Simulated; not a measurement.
# AlSiH2+ (triplet): one geometry, many settings

What do other methods and options give for AlSiH2+ (triplet) at this geometry, and how long do they take?

Program: an electronic-structure code, Gaussian basis. Level of theory: the settings change from run to run. These are calculated values, not measurements.

17 further runs of the same task are left out: 4 that didn't finish, 13 set aside as unsound or not needed. Runs told in other sessions of the task aren't counted.

**1. What is computed**

The geometry is a PBE0/def2-TZVP stationary point (not a proven minimum) of the parent state, kept for this charge and spin.

4 atoms, charge 1, spin multiplicity 3.

Atoms are counted from 1 here; the program's logs count them from 0.

Bond lengths: Si1–Al2 2.409 Å, Al2–H3 1.583 Å, Al2–H4 1.583 Å. Angles: Si1–Al2–H3 117.4°, Si1–Al2–H4 117.4°, H3–Al2–H4 125.2°.

**2. NEVPT2(6,7)/STO-3G**

Contents of in.yaml:

```yaml
crystal:
  periodic: [false, false, false]
  atoms:
    - {symbol: Si, position_ang: [0.000000, 0.000000, 1.249328]}
    - {symbol: Al, position_ang: [0.000000, 0.000000, -1.159384]}
    - {symbol: H, position_ang: [0.000000, 1.405470, -1.888034]}
    - {symbol: H, position_ang: [0.000000, -1.405470, -1.888034]}
basis:
  gaussian: {orbitals: STO-3G}
total_charge: 1
magnetization: {spin_polarized: false, initial_magnetization: 2}
correlation: {method: sc_nevpt2, electrons: all, active_space: {window: {electrons: 6, orbitals: 7}}}
output: {forces: true}
```

Run with:

```bash
$ dft run in.yaml --threads 1 --pin off --events-out ev --progress --plain --max-ram 2393MiB
```

Log:

```text
Functional definition: HF
  name "HF"
  cite "Fock, Z. Phys. 61, 126 (1930) doi:10.1007/BF01340294"
  parent pbe
  exchange = exact_x
  correlation = 0
209 factors; integrals over basis functions are off by at most 1.1e-4 eV
mean field evaluation 1: about -14299.0520 eV, gradient 1.0e1 eV
mean field evaluation 2: about -14299.0526 eV, gradient 1.0e1 eV
mean field evaluation 4: about -14300.1726 eV, gradient 1.0e0 eV
mean field evaluation 8: about -14300.2027 eV, gradient 8.3e-3 eV
mean field evaluation 16: about -14299.9845 eV, gradient 2.4e-6 eV
mean field evaluation 32: about -14299.9845 eV, gradient 1.4e-5 eV
mean field -14300.20271069 eV, -525.5227565923 hartree, gradient 7.9e-6 eV, S^2 2.000000; 6 other end points of the search recorded, 0 dependent functions left out
reference -14300.20271069 eV, -525.5227565923 hartree; 15, 13 occupied and 5, 7 virtual orbitals, 209 factors
state -14301.32545770 eV, -525.5640167838 hartree
state -14301.32545770 eV, -525.5640167838 hartree; corrected -14301.99669753 eV, -525.5886843925 hartree
state -14301.32220376 eV, -525.5638972038 hartree
state -14301.32220376 eV, -525.5638972038 hartree; corrected -14301.98648092 eV, -525.5883089391 hartree
state -14301.32545770 eV, -525.5640167838 hartree; corrected -14301.99669753 eV, -525.5886843925 hartree
the calculation of the forces begins
Total energy: -14301.99669753 eV, -525.5886843925 hartree
Atom 0 at     0.000000     0.000000     1.249328 Å, force    -0.000000     0.000000    -0.208747 eV/Å
Atom 1 at     0.000000     0.000000    -1.159384 Å, force     0.000000    -0.000000    -2.134799 eV/Å
Atom 2 at     0.000000     1.405470    -1.888034 Å, force    -0.000000    -1.182922     1.171773 eV/Å
Atom 3 at     0.000000    -1.405470    -1.888034 Å, force    -0.000000     1.182922     1.171773 eV/Å
Dipole moment:    -0.000000     0.000000     0.448250 e Å
```

It took 8 s on 1 thread of Arm Neoverse V1, shared host.

From the report: 304 determinants; active occupations 1.97, 1.96, 1.00, 1.00, 0.04, 0.02, 0.00.

**3. MP2 on UHF/6-31G**

Contents of in.yaml:

```yaml
crystal:
  periodic: [false, false, false]
  atoms:
    - {symbol: Si, position_ang: [0.000000, 0.000000, 1.249328]}
    - {symbol: Al, position_ang: [0.000000, 0.000000, -1.159384]}
    - {symbol: H, position_ang: [0.000000, 1.405470, -1.888034]}
    - {symbol: H, position_ang: [0.000000, -1.405470, -1.888034]}
basis:
  gaussian: {orbitals: 6-31G}
total_charge: 1
magnetization: {spin_polarized: true, initial_magnetization: 2}
correlation: {method: mp2, electrons: outside_noble_gas}
accuracy: high
output: {forces: true}
```

Same command.

Log, shortened:

```text
Functional definition: HF
  name "HF"
  cite "Fock, Z. Phys. 61, 126 (1930) doi:10.1007/BF01340294"
  parent pbe
[...]
652 factors; integrals over basis functions are off by at most 3.1e-9 eV
[...]
mean field -14465.41622374 eV, -531.5942412111 hartree, gradient 3.3e-8 eV, S^2 2.004146; 6 other end points of the search recorded, 0 dependent functions left out
10 core orbitals not correlated: weight in the atoms' cores, before any rotation towards them, 1.000 or more for the frozen orbitals, at most 0.000 for the correlated occupied ones
reference -14465.41622374 eV, -531.5942412111 hartree; 5, 3 occupied and 15, 17 virtual orbitals, 652 factors
second order -1.37058631 eV of doubles, -0.00000000 eV of singles
[...]
Total energy: -14466.78681005 eV, -531.6446093291 hartree
Atom 0 at     0.000000     0.000000     1.249328 Å, force    -0.000000     0.000000     1.540403 eV/Å
Atom 1 at     0.000000     0.000000    -1.159384 Å, force     0.000000     0.000000    -2.292444 eV/Å
Atom 2 at     0.000000     1.405470    -1.888034 Å, force     0.000000     0.317577     0.376020 eV/Å
Atom 3 at     0.000000    -1.405470    -1.888034 Å, force    -0.000000    -0.317577     0.376020 eV/Å
Dipole moment:    -0.000000    -0.000000     0.395349 e Å
```

It took 1.4 s on 1 thread of Arm Neoverse V1, shared host.

From the report: ⟨S²⟩ of the determinant 2.004 (pure triplet: 2.00).

**4. MP2 on UHF/cc-pVDZ**

in.yaml, as its differences from that of step 3:

```diff
@@ -8,3 +8,3 @@
 basis:
-  gaussian: {orbitals: 6-31G}
+  gaussian: {orbitals: cc-pVDZ}
 total_charge: 1
@@ -12,3 +12 @@
 correlation: {method: mp2, electrons: outside_noble_gas}
-accuracy: high
-output: {forces: true}
```

Launched as before.

Log:

```text
Functional definition: HF
  name "HF"
  cite "Fock, Z. Phys. 61, 126 (1930) doi:10.1007/BF01340294"
  parent pbe
  exchange = exact_x
  correlation = 0
451 factors; integrals over basis functions are off by at most 9.2e-4 eV
mean field evaluation 1: about -14465.8333 eV, gradient 8.4e0 eV
mean field evaluation 2: about -14465.8363 eV, gradient 8.4e0 eV
mean field evaluation 4: about -14467.1176 eV, gradient 1.1e0 eV
mean field evaluation 8: about -14467.1708 eV, gradient 1.4e-2 eV
mean field evaluation 16: about -14466.8488 eV, gradient 3.5e-3 eV
mean field evaluation 32: about -14466.9131 eV, gradient 2.8e0 eV
mean field -14467.17076937 eV, -531.6587195740 hartree, gradient 2.5e-6 eV, S^2 2.012648; 6 other end points of the search recorded, 0 dependent functions left out
10 core orbitals not correlated: weight in the atoms' cores, before any rotation towards them, 1.000 or more for the frozen orbitals, at most 0.000 for the correlated occupied ones
reference -14467.17076937 eV, -531.6587195740 hartree; 5, 3 occupied and 31, 33 virtual orbitals, 451 factors
second order -2.76907660 eV of doubles, -0.00000000 eV of singles
Total energy: -14469.93984597 eV, -531.7604812619 hartree
```

Run time: 0.87 s. Hardware: 1 thread of Arm Neoverse V1, shared host.

From the report: ⟨S²⟩ of the determinant 2.013 (pure triplet: 2.00).

**5. CCSD(T) on ROHF/6-31G**

in.yaml, as its differences from that of step 4:

```diff
@@ -8,5 +8,6 @@
 basis:
-  gaussian: {orbitals: cc-pVDZ}
+  gaussian: {orbitals: 6-31G}
 total_charge: 1
-magnetization: {spin_polarized: true, initial_magnetization: 2}
-correlation: {method: mp2, electrons: outside_noble_gas}
+magnetization: {spin_polarized: false, initial_magnetization: 2}
+correlation: {method: ccsd_t, electrons: outside_noble_gas}
+scf: {lower_state_search: off}
```

Same command.

Log, shortened:

```text
Functional definition: HF
  name "HF"
  cite "Fock, Z. Phys. 61, 126 (1930) doi:10.1007/BF01340294"
  parent pbe
[...]
342 factors; integrals over basis functions are off by at most 1.5e-4 eV
[...]
mean field -14465.38891412 eV, -531.5932376013 hartree, gradient 2.8e-6 eV, S^2 2.000000; 0 other end points of the search recorded, 0 dependent functions left out
10 core orbitals not correlated: weight in the atoms' cores, before any rotation towards them, 1.000 or more for the frozen orbitals, at most 0.000 for the correlated occupied ones
reference -14465.38891412 eV, -531.5932376013 hartree; 5, 3 occupied and 15, 17 virtual orbitals, 342 factors
second order -1.37988883 eV of doubles, -0.01577877 eV of singles
cycle   1  -1.79599204 eV  change   -4.0e-1 eV  update   6.7e-2
[...]
cycle  11  -2.07016525 eV  change    1.3e-6 eV  update   6.7e-6
perturbative correction -0.03796449 eV, -0.0013951691 hartree
Total energy: -14467.49704386 eV, -531.6707099403 hartree
Checks for a lower state left out: stability, starts, cluster_reference, orbital_swaps, neighbouring_geometries, increment
```

Wall time 0.45 s (1 thread of Arm Neoverse V1, shared host).

From the report: correlation -2.1081 eV; T1 0.027; largest double amplitude 0.06.

**6. NEVPT2(6,8)/STO-3G**

in.yaml, as its differences from that of step 5:

```diff
@@ -8,6 +8,5 @@
 basis:
-  gaussian: {orbitals: 6-31G}
+  gaussian: {orbitals: STO-3G}
 total_charge: 1
 magnetization: {spin_polarized: false, initial_magnetization: 2}
-correlation: {method: ccsd_t, electrons: outside_noble_gas}
-scf: {lower_state_search: off}
+correlation: {method: sc_nevpt2, electrons: valence, active_space: {window: {electrons: 6, orbitals: 8}, states: [{multiplicity: 3, weights: [1, 1, 1]}, {multiplicity: 5, weights: [1]}], root: 2}}
```

Launched as before.

Log, shortened:

```text
Functional definition: HF
  name "HF"
  cite "Fock, Z. Phys. 61, 126 (1930) doi:10.1007/BF01340294"
  parent pbe
[...]
331 factors; integrals over basis functions are off by at most 2.5e-8 eV
[...]
mean field -14300.20276577 eV, -525.5227586166 hartree, gradient 1.8e-6 eV, S^2 2.000000; 6 other end points of the search recorded, 0 dependent functions left out
reference -14300.20276577 eV, -525.5227586166 hartree; 15, 13 occupied and 5, 7 virtual orbitals, 331 factors
state -14301.31590195 eV, -525.5636656167 hartree
state -14301.05764438 eV, -525.5541748261 hartree
state -14298.87966018 eV, -525.4741353828 hartree
state -14301.31590195 eV, -525.5636656167 hartree; corrected -14301.72017159 eV, -525.5785222519 hartree
state -14301.05764438 eV, -525.5541748261 hartree; corrected -14301.46019812 eV, -525.5689684030 hartree
state -14298.87966018 eV, -525.4741353828 hartree; corrected -14299.30524700 eV, -525.4897754101 hartree
state -14296.32656439 eV, -525.3803108430 hartree
state -14296.32656439 eV, -525.3803108430 hartree; corrected -14296.74320176 eV, -525.3956219842 hartree
Total energy: -14299.30524700 eV, -525.4897754101 hartree
```

Run time: 15 s. Hardware: 1 thread of Arm Neoverse V1, shared host.

From the report: 1,560 determinants; active occupations (of the averaged states) 1.96, 1.71, 0.77, 0.76, 0.75, 0.04, 0.01, 0.01.

**7. CCSD on ROHF/def2-SVPD**

Contents of in.yaml:

```yaml
crystal:
  periodic: [false, false, false]
  atoms:
    - {symbol: Si, position_ang: [0.000000, 0.000000, 1.249328]}
    - {symbol: Al, position_ang: [0.000000, 0.000000, -1.159384]}
    - {symbol: H, position_ang: [0.000000, 1.405470, -1.888034]}
    - {symbol: H, position_ang: [0.000000, -1.405470, -1.888034]}
basis:
  gaussian: {orbitals: def2-SVPD, point_charges: [{charge: -0.50, position_ang: [4.775, 0.318, 0.786]}]}
total_charge: 1
magnetization: {spin_polarized: false, initial_magnetization: 2}
correlation: {method: ccsd, electrons: valence, diis_vectors: 4}
output: {forces: true}
```

Same command.

Log, shortened:

```text
Functional definition: HF
  name "HF"
  cite "Fock, Z. Phys. 61, 126 (1930) doi:10.1007/BF01340294"
  parent pbe
[...]
600 factors; integrals over basis functions are off by at most 1.0e-3 eV
[...]
mean field -14463.92263336 eV, -531.5393527772 hartree, gradient 2.9e-6 eV, S^2 2.000000; 7 other end points of the search recorded, 0 dependent functions left out
[...]
determinant -14463.92263336 eV, -531.5393527772 hartree, with singles and doubles -14467.88862882 eV, -531.6851004218 hartree
determinant -14463.68827809 eV, -531.5307403799 hartree, with singles and doubles -14467.59753866 eV, -531.6744030560 hartree
determinant -14461.91089908 eV, -531.4654229057 hartree, with singles and doubles -14466.16250277 eV, -531.6216664598 hartree
determinant -14463.92263336 eV, -531.5393527772 hartree, with singles and doubles -14467.86945633 eV, -531.6843958460 hartree
[...]
10 core orbitals not correlated: weight in the atoms' cores, before any rotation towards them, 1.000 or more for the frozen orbitals, at most 0.000 for the correlated occupied ones
reference -14463.92263336 eV, -531.5393527772 hartree; 5, 3 occupied and 49, 51 virtual orbitals, 600 factors
second order -2.91018021 eV of doubles, -0.06148525 eV of singles
cycle   1  -3.94682311 eV  change   -1.4e-7 eV  update   2.4e-6
[...]
cycle  10  -3.94682285 eV  change    2.0e-8 eV  update   1.2e-7
[...]
Total energy: -14467.86945621 eV, -531.6843958417 hartree
Atom 0 at     0.000000     0.000000     1.249328 Å, force     0.142403     0.008046     1.206681 eV/Å
Atom 1 at     0.000000     0.000000    -1.159384 Å, force     0.247730     0.016108    -2.222652 eV/Å
Atom 2 at     0.000000     1.405470    -1.888034 Å, force    -0.047721     0.006592     0.523111 eV/Å
Atom 3 at     0.000000    -1.405470    -1.888034 Å, force    -0.050380    -0.012080     0.525032 eV/Å
Dipole moment:     0.114748     0.007547     0.442215 e Å
```

It took 14 s on 1 thread of Arm Neoverse V1, shared host.

From the report: correlation -3.9468 eV; T1 0.031; largest double amplitude 0.06.

**8. NEVPT2(4,3)/6-31G**

Contents of in.yaml:

```yaml
crystal:
  periodic: [false, false, false]
  atoms:
    - {symbol: Si, position_ang: [0.000000, 0.000000, 1.249328]}
    - {symbol: Al, position_ang: [0.000000, 0.000000, -1.159384]}
    - {symbol: H, position_ang: [0.000000, 1.405470, -1.888034]}
    - {symbol: H, position_ang: [0.000000, -1.405470, -1.888034]}
basis:
  gaussian: {orbitals: 6-31G}
total_charge: 1
magnetization: {spin_polarized: false, initial_magnetization: 2}
hamiltonian: {pseudopotentials: {relativity: scalar}}
correlation: {method: sc_nevpt2, electrons: all, active_space: {window: {electrons: 4, orbitals: 3}}}
```

Same command.

Log, shortened:

```text
Functional definition: HF
  name "HF"
  cite "Fock, Z. Phys. 61, 126 (1930) doi:10.1007/BF01340294"
  parent pbe
[...]
345 factors; integrals over basis functions are off by at most 1.5e-4 eV
[...]
mean field -14491.01303320 eV, -532.5349066087 hartree, gradient 2.8e-6 eV, S^2 2.000000; 6 other end points of the search recorded, 0 dependent functions left out
reference -14491.01303320 eV, -532.5349066087 hartree; 15, 13 occupied and 15, 17 virtual orbitals, 345 factors
state -14491.01303320 eV, -532.5349066087 hartree
state -14491.01303320 eV, -532.5349066087 hartree; corrected -14492.56758055 eV, -532.5920351702 hartree
WARN: 1 active orbitals are nearly empty or full. The corrections depend on them more than the energy does, and are more stable in an active space without them
Total energy: -14492.56758055 eV, -532.5920351702 hartree
Relativity: scalar
```

Wall time 0.82 s (1 thread of Arm Neoverse V1, shared host).

From the report: 2 determinants; active occupations 2.00, 1.00, 1.00. The report marks this result as in doubt.

**9. CCSDT on ROHF/STO-3G**

in.yaml, as its differences from that of step 8:

```diff
@@ -8,3 +8,3 @@
 basis:
-  gaussian: {orbitals: 6-31G}
+  gaussian: {orbitals: STO-3G}
 total_charge: 1
@@ -12,2 +12,3 @@
 hamiltonian: {pseudopotentials: {relativity: scalar}}
-correlation: {method: sc_nevpt2, electrons: all, active_space: {window: {electrons: 4, orbitals: 3}}}
+correlation: {method: ccsdt, electrons: outside_noble_gas}
+accuracy: high
```

Same command.

Log, shortened:

```text
Functional definition: HF
  name "HF"
  cite "Fock, Z. Phys. 61, 126 (1930) doi:10.1007/BF01340294"
  parent pbe
[...]
339 factors; integrals over basis functions are off by at most 2.8e-9 eV
[...]
mean field -14321.94185347 eV, -526.3216553541 hartree, gradient 2.8e-8 eV, S^2 2.000000; 8 other end points of the search recorded, 0 dependent functions left out
[...]
determinant -14321.94185347 eV, -526.3216553541 hartree, with singles and doubles -14323.70760432 eV, -526.3865455010 hartree
determinant -14321.72390853 eV, -526.3136460253 hartree, with singles and doubles -14323.45093287 eV, -526.3771129994 hartree
determinant -14319.26254566 eV, -526.2231926083 hartree, with singles and doubles -14321.32018495 eV, -526.2988094575 hartree
determinant -14321.94185347 eV, -526.3216553541 hartree, with singles and doubles -14323.70726349 eV, -526.3865329757 hartree
determinant -14321.72390853 eV, -526.3136460253 hartree, with singles and doubles -14323.45084885 eV, -526.3771099117 hartree
10 core orbitals not correlated: weight in the atoms' cores, before any rotation towards them, 0.999 or more for the frozen orbitals, at most 0.001 for the correlated occupied ones
reference -14321.94185347 eV, -526.3216553541 hartree; 5, 3 occupied and 5, 7 virtual orbitals, 339 factors
second order -1.11907353 eV of doubles, -0.01186886 eV of singles
cycle   1  -1.50578496 eV  change   -3.7e-1 eV  update   6.3e-2
[...]
cycle  28  -1.79912810 eV  change   1.7e-10 eV  update  7.8e-10
Total energy: -14323.74098156 eV, -526.3877720922 hartree
Relativity: scalar
```

Wall time 1.4 s (1 thread of Arm Neoverse V1, shared host).

From the report: correlation -1.7991 eV; T1 0.019; largest double amplitude 0.08.

**10. CCSD/STO-3G**

in.yaml, as its differences from that of step 9:

```diff
@@ -11,4 +11,6 @@
 magnetization: {spin_polarized: false, initial_magnetization: 2}
-hamiltonian: {pseudopotentials: {relativity: scalar}}
-correlation: {method: ccsdt, electrons: outside_noble_gas}
+hamiltonian: {xc: {name: B3LYP}}
+correlation: {method: ccsd, electrons: valence}
 accuracy: high
+scf: {lower_state_search: off}
+output: {forces: true}
```

The command is unchanged.

Log, shortened:

```text
Functional definition: B3LYP
  name "B3LYP"
  cite "Stephens, Devlin, Chabalowski & Frisch, J. Phys. Chem. 98, 11623 (1994) doi:10.1021/j100096a001"
  cite "Becke, Phys. Rev. A 38, 3098 (1988) doi:10.1103/PhysRevA.38.3098"
  cite "Lee, Yang & Parr, Phys. Rev. B 37, 785 (1988) doi:10.1103/PhysRevB.37.785"
  cite "Vosko, Wilk & Nusair, Can. J. Phys. 58, 1200 (1980) doi:10.1139/p80-159"
[...]
339 factors; integrals over basis functions are off by at most 9.8e-9 eV
[...]
mean field -14327.10983942 eV, -526.5115753348 hartree, gradient 1.2e-8 eV, S^2 2.000000; 0 other end points of the search recorded, 0 dependent functions left out
10 core orbitals not correlated: weight in the atoms' cores, before any rotation towards them, 0.999 or more for the frozen orbitals, at most 0.001 for the correlated occupied ones
reference -14299.80966186 eV, -525.5083123144 hartree; 5, 3 occupied and 5, 7 virtual orbitals, 339 factors
second order -1.25901382 eV of doubles, -0.17225565 eV of singles
cycle   1  -1.79314975 eV  change   -3.6e-1 eV  update   6.1e-2
[...]
cycle  22  -2.02687315 eV  change  -5.1e-10 eV  update  6.7e-10
[...]
Total energy: -14301.83653501 eV, -525.5827985288 hartree
Atom 0 at     0.000000     0.000000     1.249328 Å, force    -0.000000     0.000000    -0.154866 eV/Å
Atom 1 at     0.000000     0.000000    -1.159384 Å, force    -0.000000    -0.000000    -2.173322 eV/Å
Atom 2 at     0.000000     1.405470    -1.888034 Å, force    -0.000000    -1.202577     1.164094 eV/Å
Atom 3 at     0.000000    -1.405470    -1.888034 Å, force     0.000000     1.202577     1.164094 eV/Å
Dipole moment:     0.000000    -0.000000     0.450216 e Å
Checks for a lower state left out: starts, cluster_reference, orbital_swaps, neighbouring_geometries, increment
```

Wall time 4.5 s (1 thread of Arm Neoverse V1, shared host).

From the report: correlation -2.0269 eV; T1 0.028; largest double amplitude 0.08. The orbitals are Kohn-Sham ones, so correlation energy and T1 don't compare with those on Hartree-Fock orbitals.

**11. The runs in one table**

Where basis and cores are those of an earlier FCI/6-31G run (-14467.5200 eV), and the records show the same count of frozen orbitals and kind of state, the miss against it is given; a blank cell means that this couldn't be shown. † marks a result that the program doubts.

```
                                            level         correlated  functions  energy (eV)  from FCI (meV)    time
                               NEVPT2(6,7)/STO-3G                all         20  -14301.9967                     8 s
                                 MP2 on UHF/6-31G  outside noble gas         30  -14466.7868           733.2   1.4 s
                               MP2 on UHF/cc-pVDZ  outside noble gas         46  -14469.9398                  0.87 s
                            CCSD(T) on ROHF/6-31G  outside noble gas         30  -14467.4970            23.0  0.45 s
NEVPT2(6,8)/STO-3G (excited root 2 of an average)            valence         20  -14299.3052                    15 s
   CCSD on ROHF/def2-SVPD (beside a point charge)            valence         64  -14467.8695                    14 s
             NEVPT2(4,3)/6-31G (relativity set) †                all         30  -14492.5676                  0.82 s
            CCSDT on ROHF/STO-3G (relativity set)  outside noble gas         20  -14323.7410                   1.4 s
                  CCSD/STO-3G (on B3LYP orbitals)            valence         20  -14301.8365                   4.5 s
```

**12. Summary of results**

```
quantity                                                    value
    runs                                                        9
quickest                            CCSD(T) on ROHF/6-31G, 0.45 s
 slowest  NEVPT2(6,8)/STO-3G (excited root 2 of an average), 15 s
```

What this shows: Total energies in different bases, with other cores or another treatment of relativity can't be set against each other. NEVPT2(6,8)/STO-3G (excited root 2 of an average) took 32 times as long as CCSD(T) on ROHF/6-31G; the jobs differ in more than the method. Among the correlated runs with a miss given, it spans +23 to +733 meV.
